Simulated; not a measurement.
# Property card for Mg$_{2}$Si

Mg2Si:
```
Mg2Si
1.0
    0.00000     3.18218     3.18218
    3.18218     0.00000     3.18218
    3.18218     3.18218     0.00000
Si Mg
1 2
Direct
  0.00000   0.00000   0.00000
  0.25000   0.25000   0.25000
  0.75000   0.75000   0.75000
```

Space group Fm-3m (No. 225), fluorite or antifluorite type; conventional cell a = b = c = 6.3644 Å, α = β = γ = 90.00°.

Method: plane-wave PAW PBE. Geometry: relaxed at this level of theory. Other levels are named where they apply.

**Cell and energy**

- Volume per atom = 21.48 Å³
- Density = 1.98 g/cm³
- Formation energy from the elements (no fitted shifts) = -0.16 eV/atom

**Electronic structure**

- Band gap = 0.22 eV (indirect)
- Valence-band maximum = at Γ
- Conduction-band minimum = at X (3 equivalent valleys)
- Smallest direct gap on the standard path = 1.84 eV
- Electron effective mass = 0.19, 0.19, 0.58 mₑ (principal values)
- Hole effective mass, band 1 of 3 at the edge = 0.35 along [100], 8.3 along [110], 0.96 along [111] (mₑ)
- Hole effective mass, band 2 of 3 at the edge = 0.35 along [100], 0.35 along [110], 0.96 along [111] (mₑ)
- Hole effective mass, band 3 of 3 at the edge = 0.14 along [100], 0.10 along [110], 0.094 along [111] (mₑ)
- HSE06 gap on the PBE cell = 0.58 eV

**Mechanics**

* **Bulk modulus (Birch–Murnaghan fit)**: 54.1 GPa
* **Pressure derivative B′**: 4.0
* **Elastic constants (relaxed ions, GPa)**: C11 = 116, C12 = 23.1, C44 = 44.8
* **Mechanical stability**: stable (all eigenvalues of C positive)
* **Hill bulk and shear moduli**: 54.2 and 45.5 GPa
* **Young's modulus**: 107 GPa
* **Poisson's ratio**: 0.17
* **Debye temperature from the elastic constants**: 566 K

**Dielectric response**

- Electronic dielectric constant ε∞ (DFPT): 15.4
- Static dielectric constant ε0 (ions relaxed, cell fixed): 23.4
- Born charges (a third of the trace): Si -3.72, Mg +1.86 e

**Phonons**

- Highest zone-centre frequency (without LO–TO term) = 273 cm^-1
- Zone-centre stability = no imaginary mode at Γ
- Dynamical stability on the path = stable (no imaginary branch)
- Zero-point energy = 40.8 meV/atom
- Vibrational entropy at 300 K = 26.4 J/(K·mol of atoms)

**Charges**

Bader charges: Si -2.97, Mg +1.48 e

Measured values beside these (the calculation is for a static lattice, so differences also hold thermal and zero-point effects unless the basis says static lattice):

```tsv
quantity	measured	PBE	basis and source
gap (eV)	0.77	0.22; HSE06 0.58	indirect, Γ–X; temperature not stated; as given in Byungki Ryu, Sungjin Park, Eun-Ae Choi et al., Journal of the Korean Physical Society (2019), arXiv:1905.06140
B₀ (GPa)	55.0	54.1	temperature not stated; sources disagree; as given in M. Råsander, M. A. Moram, The Journal of Chemical Physics (2015), arXiv:1505.02379
C11 (GPa)	121	116	temperature not stated; as given in M. Råsander, M. A. Moram, The Journal of Chemical Physics (2015), arXiv:1505.02379
C12 (GPa)	22.0	23.1	temperature not stated; as given in M. Råsander, M. A. Moram, The Journal of Chemical Physics (2015), arXiv:1505.02379
C44 (GPa)	46.0	44.8	temperature not stated; as given in M. Råsander, M. A. Moram, The Journal of Chemical Physics (2015), arXiv:1505.02379
ΔH_f (eV/atom)	-0.27	-0.16	room temperature; 298 K; as given in Amanda Wang, Ryan Kingsbury, Matthew McDermott et al., Scientific Reports (2021), doi:10.1038/s41598-021-94550-5
```

The PBE relaxation kept the symmetry of its start. The references are the lowest solids computed at this level, not always the standard phases.

Potentials: the later of the program's two PAW sets.
